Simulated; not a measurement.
# AlO+ (singlet): inputs that go wrong

2 inputs are run for AlO+ (singlet) as typed; the log has to tell whether the result can be used and what must change.

Method: the settings change from run to run; program: unnamed code, Gaussian basis.

20 further runs of the same task are left out: 4 for a known fault of the program, 5 that didn't finish, 11 set aside as unsound or not needed.

## 1. What is computed

The geometry is a PBE0/def2-TZVP stationary point (not a proven minimum) of the parent state, kept for this charge and spin.

2 atoms, charge 1, spin multiplicity 1.

Atoms are counted from 1 here; the program's logs count them from 0.

Bond lengths: Al1–O2 1.733 Å.

Coordinates:

```xyz
2
AlO
Al    0.0000    0.0000    0.0000
O     0.0000    0.0000    1.7329
```

## 2. Attempt 1

Contents of in.yaml:

```yaml
crystal:
  periodic: [false, false, false]
  atoms:
    - {symbol: Al, position_ang: [0.000000, 0.000000, 0.000000]}
    - {symbol: O, position_ang: [0.000000, 0.000000, 1.732900]}
basis:
  gaussian: {orbitals: 6-31G}
total_charge: 1
magnetization: {spin_polarized: true, initial_magnetization: 1}
correlation: {method: ccsdt_q, electrons: all}
output: {forces: true}
```

The run is started by

```sh
$ dft run in.yaml --threads 1 --pin off --events-out ev --progress --plain --max-ram 2393MiB
```

Log:

```text
Error: a molecule whose nuclei and cores have a total charge of 21 cannot have a net charge of 1 together with 1 unpaired electrons
```

Wall time 0.03 s (1 thread of Intel Xeon at 2.50GHz, shared host).

Diagnosis: The run was refused. The number of unpaired electrons doesn't fit the electron count. Fix: make charge and initial_magnetization agree.

## 3. Attempt 2

Contents of in.yaml:

```yaml
crystal:
  periodic: [false, false, false]
  atoms:
    - {symbol: Al, position_ang: [0.000000, 0.000000, 0.000000]}
    - {symbol: O, position_ang: [0.000000, 0.000000, 1.732900]}
basis:
  gaussian: {orbitals: 6-31G}
total_charge: 1
correlation: {active_space: {ras: {orbitals: [4, 0, 12], electrons: 28, max_holes: 2, max_particles: 2}, fixed_orbitals: true}}
accuracy: high
scf: {lower_state_search: off}
output: {forces: true}
```

The command is unchanged.

Log:

```text
Functional definition: HF
  name "HF"
  cite "Fock, Z. Phys. 61, 126 (1930) doi:10.1007/BF01340294"
  parent pbe
  exchange = exact_x
  correlation = 0
these checks for a lower state are left out or cut short: starts, cluster_reference, orbital_swaps, neighbouring_geometries, increment
411 factors; integrals over basis functions are off by at most 3.9e-9 eV
mean field evaluation 1: about -8586.4388 eV, gradient 8.9e1 eV
mean field evaluation 2: about -8586.4525 eV, gradient 8.9e1 eV
mean field evaluation 4: about -8602.7660 eV, gradient 3.2e1 eV
mean field evaluation 8: about -8607.0288 eV, gradient 2.6e0 eV
mean field evaluation 16: about -8607.0529 eV, gradient 1.9e-8 eV
mean field -8607.05292791 eV, -316.3033610307 hartree, gradient 5.7e-8 eV, S^2 0.000000; 0 other end points of the search recorded, 0 dependent functions left out
reference -8607.05292791 eV, -316.3033610307 hartree; 10, 10 occupied and 12, 12 virtual orbitals, 411 factors
Error: 28 electrons in 16 orbitals form no window around the highest filled level of the reference
```

It took 0.78 s on 1 thread of Intel Xeon at 2.50GHz, shared host.

What is wrong: The run stopped with an error. The electron count of the restricted space is wrong. Fix: count the correlated electrons again.

## 4. Summary

| attempt | level | ended | cause | time |
| --- | --- | --- | --- | --- |
| 1 | CCSDT(Q) on UHF/6-31G | refused | the number of unpaired electrons doesn't fit the electron count | 0.03 s |
| 2 | CISD/6-31G | stopped by an error | the electron count of the restricted space is wrong | 0.78 s |

1 refused, 1 stopped by an error.
